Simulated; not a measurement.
# AlC₂ (doublet): correlated methods under varied settings at a displaced geometry (v2)

Aim: run AlC₂ (doublet) at one geometry under a spread of methods and options, and see what each costs and gives.

Method: the settings change from run to run; program: unnamed code, Gaussian basis.

25 further runs of the same task are left out: 3 for a known fault of the program, 6 that didn't finish, 16 set aside as unsound or not needed. Runs told in other sessions of the task aren't counted.

## 1. The geometry

The geometry is a PBE0/def2-TZVP stationary point (not a proven minimum) with its atoms shifted at random (size 0.100 Å).

3 atoms, charge 0, spin multiplicity 2.

Atoms are counted from 1 here; the program's logs count them from 0.

Bond lengths: C1–Al2 1.916 Å, Al2–C3 1.930 Å. Angles: C1–Al2–C3 172.7°.

As a file:

```
C     0.0844    0.0052    1.9150
Al   -0.0805    0.0136    0.0066
C    -0.0039   -0.0188   -1.9216
```

## 2. MP2 on ROHF/cc-pVDZ

in.yaml

```yaml
crystal:
  periodic: [false, false, false]
  atoms:
    - {symbol: C, position_ang: [0.084376, 0.005225, 1.915048]}
    - {symbol: Al, position_ang: [-0.080498, 0.013599, 0.006591]}
    - {symbol: C, position_ang: [-0.003878, -0.018825, -1.921639]}
basis:
  gaussian: {orbitals: cc-pVDZ}
magnetization: {spin_polarized: false, initial_magnetization: 1}
correlation: {method: mp2, electrons: outside_noble_gas}
accuracy: high
scf: {lower_state_search: off}
```

Command:

```console
dft run in.yaml --threads 1 --pin off --events-out ev --progress --plain --max-ram 2393MiB
```

The log of the run:

```text
Functional definition: HF
  name "HF"
  cite "Fock, Z. Phys. 61, 126 (1930) doi:10.1007/BF01340294"
  parent pbe
  exchange = exact_x
  correlation = 0
these checks for a lower state are left out or cut short: stability, starts, cluster_reference, orbital_swaps, neighbouring_geometries, increment
919 factors; integrals over basis functions are off by at most 2.9e-9 eV
mean field evaluation 1: about -8629.0591 eV, gradient 1.1e1 eV
mean field evaluation 2: about -8629.0625 eV, gradient 1.1e1 eV
mean field evaluation 4: about -8630.1118 eV, gradient 1.0e1 eV
mean field evaluation 8: about -8630.7118 eV, gradient 8.5e-1 eV
mean field evaluation 16: about -8632.3520 eV, gradient 3.3e-3 eV
mean field -8632.35201004 eV, -317.2330851507 hartree, gradient 2.7e-8 eV, S^2 0.750000; 0 other end points of the search recorded, 0 dependent functions left out
7 core orbitals not correlated: weight in the atoms' cores, before any rotation towards them, 1.000 or more for the frozen orbitals, at most 0.000 for the correlated occupied ones
reference -8632.35201004 eV, -317.2330851507 hartree; 6, 5 occupied and 33, 34 virtual orbitals, 919 factors
second order -6.34807610 eV of doubles, -0.05628157 eV of singles
Total energy: -8638.75636771 eV, -317.4684409540 hartree
Checks for a lower state left out: stability, starts, cluster_reference, orbital_swaps, neighbouring_geometries, increment
```

Run time: 0.3 s. Hardware: 1 thread of AMD EPYC 9R45, shared host.

## 3. CASSCF(3,3)/STO-3G

in.yaml

```yaml
crystal:
  periodic: [false, false, false]
  atoms:
    - {symbol: C, position_ang: [0.084376, 0.005225, 1.915048]}
    - {symbol: Al, position_ang: [-0.080498, 0.013599, 0.006591]}
    - {symbol: C, position_ang: [-0.003878, -0.018825, -1.921639]}
basis:
  gaussian: {orbitals: STO-3G}
magnetization: {spin_polarized: false, initial_magnetization: 1}
hamiltonian: {pseudopotentials: {relativity: scalar}}
correlation: {active_space: {window: {electrons: 3, orbitals: 3}, states: [{multiplicity: 2, weights: [1, 0.5]}]}}
output: {forces: true}
```

Same command.

The log of the run, cut to the lines that bear on the results:

```text
Functional definition: HF
  name "HF"
  cite "Fock, Z. Phys. 61, 126 (1930) doi:10.1007/BF01340294"
  parent pbe
[...]
315 factors; integrals over basis functions are off by at most 2.4e-8 eV
[...]
mean field -8535.30339868 eV, -313.6666144649 hartree, gradient 1.4e-9 eV, S^2 0.750000; 26 other end points of the search recorded, 0 dependent functions left out
reference -8535.30339868 eV, -313.6666144649 hartree; 13, 12 occupied and 6, 7 virtual orbitals, 315 factors
state -8537.36700970 eV, -313.7424507714 hartree
state -8535.80038372 eV, -313.6848783283 hartree
the orbitals are reached from a further start. From the first start the search ends at -8536.80975820 eV, -313.7219721563 hartree
[...]
Total energy: -8536.84480104 eV, -313.7232599570 hartree
Relativity: scalar
Atom 0 at     0.084376     0.005225     1.915048 Å, force    -0.021068    -0.001106    -0.458587 eV/Å
Atom 1 at    -0.080498     0.013599     0.006591 Å, force    -0.064473     0.032622     2.149287 eV/Å
Atom 2 at    -0.003878    -0.018825    -1.921639 Å, force     0.085541    -0.031516    -1.690700 eV/Å
Dipole moment:    -0.093449     0.010296    -0.534180 e Å
```

It took 1.4 s on 1 thread of AMD EPYC 9R45, shared host.

From the report: 9 determinants; active occupations (of the averaged states) 1.14, 1.05, 0.81.

## 4. HF (UHF)/6-31G

in.yaml

```yaml
crystal:
  periodic: [false, false, false]
  atoms:
    - {symbol: C, position_ang: [0.084376, 0.005225, 1.915048]}
    - {symbol: Al, position_ang: [-0.080498, 0.013599, 0.006591]}
    - {symbol: C, position_ang: [-0.003878, -0.018825, -1.921639]}
basis:
  gaussian: {orbitals: 6-31G}
magnetization: {spin_polarized: true, initial_magnetization: 1}
hamiltonian: {xc: hf}
accuracy: high
output: {orbitals: {seedname: orbitals}}
```

Same command.

The log of the run, cut to the lines that bear on the results:

```text
Functional definition: HF
  name "HF"
  cite "Fock, Z. Phys. 61, 126 (1930) doi:10.1007/BF01340294"
  parent pbe
[...]
697 factors; integrals over basis functions are off by at most 3.6e-9 eV
[...]
mean field -8634.11178301 eV, -317.2977556145 hartree, gradient 9.3e-8 eV, S^2 3.239618; 7 other end points of the search recorded, 0 dependent functions left out
reference -8634.11178301 eV, -317.2977556145 hartree; 13, 12 occupied and 18, 19 virtual orbitals, 697 factors
Total energy: -8634.11178301 eV, -317.2977556145 hartree
```

Run time: 0.63 s. Hardware: 1 thread of AMD EPYC 9R45, shared host.

From the report: ⟨S²⟩ of the determinant 3.240 (pure doublet: 0.75). The determinant of HF (⟨S²⟩ 3.24) is far from a pure spin state, so its energy mixes those of several spin states; that is harmless only where they are near-degenerate.

## 5. HF (UHF)/cc-pVDZ

in.yaml: that of step 4 with these lines changed.

```diff
@@ -7,6 +7,5 @@
 basis:
-  gaussian: {orbitals: 6-31G}
+  gaussian: {orbitals: cc-pVDZ}
 magnetization: {spin_polarized: true, initial_magnetization: 1}
 hamiltonian: {xc: hf}
-accuracy: high
-output: {orbitals: {seedname: orbitals}}
+output: {forces: true, orbitals: {seedname: orbitals}}
```

Launched as before.

The log of the run, cut to the lines that bear on the results:

```text
Functional definition: HF
  name "HF"
  cite "Fock, Z. Phys. 61, 126 (1930) doi:10.1007/BF01340294"
  parent pbe
[...]
448 factors; integrals over basis functions are off by at most 5.6e-4 eV
[...]
mean field -8635.71666091 eV, -317.3567337895 hartree, gradient 2.0e-5 eV, S^2 2.907502; 7 other end points of the search recorded, 0 dependent functions left out
[...]
reference -8635.71666091 eV, -317.3567337895 hartree; 13, 12 occupied and 33, 34 virtual orbitals, 448 factors
Total energy: -8635.71666091 eV, -317.3567337895 hartree
Atom 0 at     0.084376     0.005225     1.915048 Å, force     0.214840    -0.031896     0.416391 eV/Å
Atom 1 at    -0.080498     0.013599     0.006591 Å, force    -0.405782     0.067543    -0.066386 eV/Å
Atom 2 at    -0.003878    -0.018825    -1.921639 Å, force     0.190943    -0.035647    -0.350005 eV/Å
Dipole moment:     0.027691     0.000755     0.533809 e Å
```

Run time: 1.2 s. Hardware: 1 thread of AMD EPYC 9R45, shared host.

From the report: ⟨S²⟩ of the determinant 2.908 (pure doublet: 0.75). The determinant of HF (⟨S²⟩ 2.91) is far from a pure spin state, so its energy mixes those of several spin states; that is harmless only where they are near-degenerate.

## 6. BCCD/def2-SVP

in.yaml: that of step 5 with these lines changed.

```diff
@@ -7,5 +7,6 @@
 basis:
-  gaussian: {orbitals: cc-pVDZ}
+  gaussian: {orbitals: def2-SVP}
 magnetization: {spin_polarized: true, initial_magnetization: 1}
-hamiltonian: {xc: hf}
-output: {forces: true, orbitals: {seedname: orbitals}}
+hamiltonian: {xc: {name: B3LYP}}
+correlation: {method: bccd, electrons: valence}
+scf: {lower_state_search: off}
```

Launched as before.

The log of the run, cut to the lines that bear on the results:

```text
Functional definition: B3LYP
  name "B3LYP"
  cite "Stephens, Devlin, Chabalowski & Frisch, J. Phys. Chem. 98, 11623 (1994) doi:10.1021/j100096a001"
  cite "Becke, Phys. Rev. A 38, 3098 (1988) doi:10.1103/PhysRevA.38.3098"
  cite "Lee, Yang & Parr, Phys. Rev. B 37, 785 (1988) doi:10.1103/PhysRevB.37.785"
  cite "Vosko, Wilk & Nusair, Can. J. Phys. 58, 1200 (1980) doi:10.1139/p80-159"
[...]
446 factors; integrals over basis functions are off by at most 8.6e-4 eV
[...]
mean field -8656.63624432 eV, -318.1255142999 hartree, gradient 5.1e-7 eV, S^2 2.621399; 0 other end points of the search recorded, 0 dependent functions left out
7 core orbitals not correlated: weight in the atoms' cores, before any rotation towards them, 1.000 or more for the frozen orbitals, at most 0.000 for the correlated occupied ones
reference -8630.48485268 eV, -317.1644683833 hartree; 6, 5 occupied and 33, 34 virtual orbitals, 446 factors
second order -6.06247664 eV of doubles, -0.52338895 eV of singles
cycle   1  -6.58545519 eV  change   -6.5e-2 eV  update   1.3e-1
[...]
cycle  22  -7.01558876 eV  change    5.8e-7 eV  update   1.0e-5
WARN: these amplitudes may be one of several solutions (largest doubles amplitude 0.09, level shift 0.22 eV)
Total energy: -8637.50044144 eV, -317.4222865150 hartree
Checks for a lower state left out: stability, starts, cluster_reference, orbital_swaps, neighbouring_geometries, increment
```

Run time: 1.3 s. Hardware: 1 thread of AMD EPYC 9R45, shared host.

From the report: ⟨S²⟩ of the determinant 2.621 (pure doublet: 0.75); correlation -7.0156 eV; largest double amplitude 0.09. The determinant of BCCD (⟨S²⟩ 2.62) is far from a pure spin state, so its energy mixes those of several spin states; that is harmless only where they are near-degenerate. The report flags that the cluster equations may have other roots.

## 7. CISD/def2-SVPD

in.yaml

```yaml
crystal:
  periodic: [false, false, false]
  atoms:
    - {symbol: C, position_ang: [0.084376, 0.005225, 1.915048]}
    - {symbol: Al, position_ang: [-0.080498, 0.013599, 0.006591]}
    - {symbol: C, position_ang: [-0.003878, -0.018825, -1.921639]}
basis:
  gaussian: {orbitals: def2-SVPD}
magnetization: {spin_polarized: false, initial_magnetization: 1}
correlation: {active_space: {ras: {orbitals: [5, 1, 51], electrons: 11, max_holes: 2, max_particles: 2}, fixed_orbitals: true}}
```

The command is unchanged.

The log of the run, cut to the lines that bear on the results:

```text
Functional definition: HF
  name "HF"
  cite "Fock, Z. Phys. 61, 126 (1930) doi:10.1007/BF01340294"
  parent pbe
[...]
616 factors; integrals over basis functions are off by at most 4.4e-4 eV
[...]
mean field -8628.26801380 eV, -317.0830010570 hartree, gradient 2.7e-6 eV, S^2 0.750000; 21 other end points of the search recorded, 0 dependent functions left out
reference -8628.26801380 eV, -317.0830010570 hartree; 13, 12 occupied and 51, 52 virtual orbitals, 616 factors
state -8635.28811445 eV, -317.3409849975 hartree
Total energy: -8635.28811445 eV, -317.3409849975 hartree
```

Run time: 12 s. Hardware: 1 thread of AMD EPYC 9R45, shared host.

From the report: 91,733 determinants.

## 8. BCCD(T) on UHF/cc-pVDZ

in.yaml

```yaml
crystal:
  periodic: [false, false, false]
  atoms:
    - {symbol: C, position_ang: [0.084376, 0.005225, 1.915048]}
    - {symbol: Al, position_ang: [-0.080498, 0.013599, 0.006591]}
    - {symbol: C, position_ang: [-0.003878, -0.018825, -1.921639]}
basis:
  gaussian: {orbitals: cc-pVDZ}
magnetization: {spin_polarized: true, initial_magnetization: 1}
correlation: {method: bccd_t, electrons: outside_noble_gas}
```

The command is unchanged.

The log of the run, cut to the lines that bear on the results:

```text
Functional definition: HF
  name "HF"
  cite "Fock, Z. Phys. 61, 126 (1930) doi:10.1007/BF01340294"
  parent pbe
[...]
448 factors; integrals over basis functions are off by at most 5.6e-4 eV
[...]
mean field -8635.71666091 eV, -317.3567337895 hartree, gradient 2.8e-6 eV, S^2 2.907503; 34 other end points of the search recorded, 0 dependent functions left out
determinant -8635.71666091 eV, -317.3567337895 hartree, with singles and doubles -8642.03884139 eV, -317.5890696368 hartree
determinant -8635.71447591 eV, -317.3566534921 hartree, with singles and doubles -8642.03478566 eV, -317.5889205914 hartree
determinant -8634.64916318 eV, -317.3175039714 hartree, with singles and doubles -8640.61483835 eV, -317.5367384903 hartree
determinant -8634.63817863 eV, -317.3171002968 hartree, with singles and doubles -8641.23501846 eV, -317.5595296888 hartree
[...]
determinant -8630.74021600 eV, -317.1738528123 hartree, with singles and doubles -8640.07654404 eV, -317.5169565391 hartree
determinant -8635.71666091 eV, -317.3567337895 hartree, with singles and doubles -8642.05064044 eV, -317.5895032439 hartree
determinant -8635.71447591 eV, -317.3566534921 hartree, with singles and doubles -8642.04667121 eV, -317.5893573773 hartree
7 core orbitals not correlated: weight in the atoms' cores, before any rotation towards them, 1.000 or more for the frozen orbitals, at most 0.000 for the correlated occupied ones
reference -8635.71666091 eV, -317.3567337895 hartree; 6, 5 occupied and 33, 34 virtual orbitals, 448 factors
second order -4.98482044 eV of doubles, -0.00000000 eV of singles
cycle   1  -6.27552918 eV  change    5.8e-2 eV  update   3.4e-2
[...]
cycle  19  -6.28084894 eV  change   -4.1e-6 eV  update   1.2e-5
perturbative correction -0.38649001 eV, -0.0142032461 hartree
Total energy: -8642.38399987 eV, -317.6017539769 hartree
```

Run time: 8.5 s. Hardware: 1 thread of AMD EPYC 9R45, shared host.

From the report: ⟨S²⟩ of the determinant 2.908 (pure doublet: 0.75); correlation -6.6673 eV; largest double amplitude 0.09. The determinant of BCCD(T) (⟨S²⟩ 2.91) is far from a pure spin state, so its energy mixes those of several spin states; that is harmless only where they are near-degenerate.

## 9. HF (UHF)/STO-3G

in.yaml: that of step 8 with these lines changed.

```diff
@@ -7,4 +7,5 @@
 basis:
-  gaussian: {orbitals: cc-pVDZ}
+  gaussian: {orbitals: STO-3G}
 magnetization: {spin_polarized: true, initial_magnetization: 1}
-correlation: {method: bccd_t, electrons: outside_noble_gas}
+hamiltonian: {xc: hf}
+output: {orbitals: {seedname: orbitals}}
```

The command is unchanged.

The log of the run, cut to the lines that bear on the results:

```text
Functional definition: HF
  name "HF"
  cite "Fock, Z. Phys. 61, 126 (1930) doi:10.1007/BF01340294"
  parent pbe
[...]
221 factors; integrals over basis functions are off by at most 5.6e-5 eV
[...]
mean field -8529.81069591 eV, -313.4647613613 hartree, gradient 2.3e-5 eV, S^2 2.753798; 3 other end points of the search recorded, 0 dependent functions left out
reference -8529.81069591 eV, -313.4647613613 hartree; 13, 12 occupied and 6, 7 virtual orbitals, 221 factors
Total energy: -8529.81069591 eV, -313.4647613613 hartree
```

Run time: 0.18 s. Hardware: 1 thread of AMD EPYC 9R45, shared host.

From the report: ⟨S²⟩ of the determinant 2.754 (pure doublet: 0.75). The determinant of HF (⟨S²⟩ 2.75) is far from a pure spin state, so its energy mixes those of several spin states; that is harmless only where they are near-degenerate.

## 10. HF (UHF)/def2-mTZVP

in.yaml: that of step 9 with these lines changed.

```diff
@@ -7,5 +7,6 @@
 basis:
-  gaussian: {orbitals: STO-3G}
+  gaussian: {orbitals: def2-mTZVP}
 magnetization: {spin_polarized: true, initial_magnetization: 1}
 hamiltonian: {xc: hf}
+scf: {lower_state_search: light}
 output: {orbitals: {seedname: orbitals}}
```

The command is unchanged.

The log of the run, cut to the lines that bear on the results:

```text
Functional definition: HF
  name "HF"
  cite "Fock, Z. Phys. 61, 126 (1930) doi:10.1007/BF01340294"
  parent pbe
[...]
538 factors; integrals over basis functions are off by at most 1.1e-3 eV
[...]
mean field -8636.01597454 eV, -317.3677333625 hartree, gradient 2.3e-5 eV, S^2 2.926461; 7 other end points of the search recorded, 0 dependent functions left out
reference -8636.01597454 eV, -317.3677333625 hartree; 13, 12 occupied and 47, 48 virtual orbitals, 538 factors
Total energy: -8636.01597454 eV, -317.3677333625 hartree
```

It took 1.7 s on 1 thread of AMD EPYC 9R45, shared host.

From the report: ⟨S²⟩ of the determinant 2.926 (pure doublet: 0.75). The determinant of HF (⟨S²⟩ 2.93) is far from a pure spin state, so its energy mixes those of several spin states; that is harmless only where they are near-degenerate.

## 11. All runs side by side

 † marks a result that the program doubts.

```csv
level,correlated,functions,energy (eV),time
MP2 on ROHF/cc-pVDZ,outside noble gas,46,-8638.7564,0.3 s
"CASSCF(3,3)/STO-3G (mean of several states, relativity set)",,19,-8536.8448,1.4 s
HF (UHF)/6-31G,,31,-8634.1118,0.63 s
HF (UHF)/cc-pVDZ,,46,-8635.7167,1.2 s
BCCD/def2-SVP (on B3LYP orbitals) †,valence,46,-8637.5004,1.3 s
CISD/def2-SVPD,outside noble gas,64,-8635.2881,12 s
BCCD(T) on UHF/cc-pVDZ,outside noble gas,46,-8642.3840,8.5 s
HF (UHF)/STO-3G,,19,-8529.8107,0.18 s
HF (UHF)/def2-mTZVP,,60,-8636.0160,1.7 s
```

## 12. Outcome

| quantity | value |
| --- | --- |
| runs | 9 |
| quickest | HF (UHF)/STO-3G, 0.18 s |
| slowest | CISD/def2-SVPD, 12 s |

**Reading.** Total energies in different bases, with other cores or another treatment of relativity can't be set against each other. CISD/def2-SVPD took 64 times as long as HF (UHF)/STO-3G; the jobs differ in more than the method.
